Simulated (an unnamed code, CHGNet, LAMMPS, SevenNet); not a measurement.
Ladder of methods for the elastic constant C12 of fcc Al

Reference value: 61.9 GPa (measured, 0 K, low-temperature values given for 0 K; zero-point effects included; as tabulated in Li et al. (2021), arXiv:2102.01972).

Q: What do EAM Al_zhou.eam.alloy, Lennard-Jones jacobson2022, CHGNet-r²SCAN, SevenNet-l3i5, LDA, PBE, PBEsol, r²SCAN give, and how far is each from the reference?

A: 
```json
[
 {"level (code)": "EAM Al_zhou.eam.alloy (LAMMPS)", "value (GPa)": "81.3", "cell (Å³/atom)": "17.00", "difference (%)": "+31"},
 {"level (code)": "Lennard-Jones jacobson2022 (LAMMPS)", "value (GPa)": "211", "cell (Å³/atom)": "16.48", "difference (%)": "+241"},
 {"level (code)": "CHGNet-r²SCAN (CHGNet)", "value (GPa)": "56.9", "cell (Å³/atom)": "15.83", "difference (%)": "-8.1"},
 {"level (code)": "SevenNet-l3i5 (SevenNet)", "value (GPa)": "62.1", "cell (Å³/atom)": "16.47", "difference (%)": "+0.3"},
 {"level (code)": "LDA (unnamed code)", "value (GPa)": "69.3", "cell (Å³/atom)": "15.79", "difference (%)": "+12.0"},
 {"level (code)": "PBE (unnamed code)", "value (GPa)": "64.6", "cell (Å³/atom)": "16.48", "difference (%)": "+4.4"},
 {"level (code)": "PBEsol (unnamed code)", "value (GPa)": "67.9", "cell (Å³/atom)": "16.17", "difference (%)": "+9.7"},
 {"level (code)": "r²SCAN (unnamed code)", "value (GPa)": "73.3", "cell (Å³/atom)": "15.90", "difference (%)": "+18.4"}
]
```

Leaving aside EAM Al_zhou.eam.alloy, Lennard-Jones jacobson2022, which can be fitted to such values or carry a doubt: Nearest, and too close to rank with a margin of 5.0 % (twice that across the reference) picked here for doubts on the reference and the settings, and for temperature and zero-point motion: SevenNet-l3i5 (+0.3 %), PBE (+4.4 %), CHGNet-r²SCAN (-8.1 %). Farthest off: r²SCAN (+18.4 %). Within 10 %: CHGNet-r²SCAN, SevenNet-l3i5, PBE, PBEsol.

The measured value isn't corrected to a static lattice, so vibrations enter the comparison.  Each level is taken at its own relaxed cell. Cutoffs differ between the levels. The unnamed code's density-functional and Hartree–Fock values are scalar-relativistic unless marked +SOC, with PAW data made under PBE.

Empirical potentials (EAM Al_zhou.eam.alloy, Lennard-Jones jacobson2022) are fitted to chosen data, which need not cover the solid at hand: agreement can be built in, and what lay outside the fit can be far off. Machine-learned potentials (CHGNet-r²SCAN, SevenNet-l3i5) are trained on DFT data, which may include these solids.

Differences are worked out from the printed values.

The unnamed code is an electronic-structure program.
